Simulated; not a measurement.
CuAu (L1₀ or tetragonal B2, P4/mmm), DFT-PBE with PAW potentials, all energies at zero smearing, with the estimated change up to a 700 eV cutoff added, with one set of potentials and settings (totals compare only within such a set). Cell of 2 atoms (1 Cu, 1 Au): -19776.506 eV.

```tsv
element	reference phase	E (eV/atom)
Cu	Fm-3m, 1 atoms in the cell	-6625.1847
Au	Fm-3m, 1 atoms in the cell	-13151.2107
```

Formation energy per atom, worked out: (-19776.506 − 1×(-6625.1847) − 1×(-13151.2107))/2 = -0.055 eV/atom (-5 kJ per mol of atoms), at 0 K, without zero-point energy or fitted corrections.

Measured, for comparison: ΔH_f (eV/atom) -0.09 [room temperature; 320 K; as given in Niraj K. Nepal, Santosh Adhikari, Jefferson E. Bates et al., Physical review. B. (2019), arXiv:1905.09348] against -0.06. The calculation is for a static lattice.

The PBE relaxation kept the symmetry of its start. The run is not spin-polarised. The references are the lowest solids computed at this level, not always the standard phases. Spin–orbit coupling is left out wherever it is not named.

Potentials: the earlier of the program's two PAW sets.
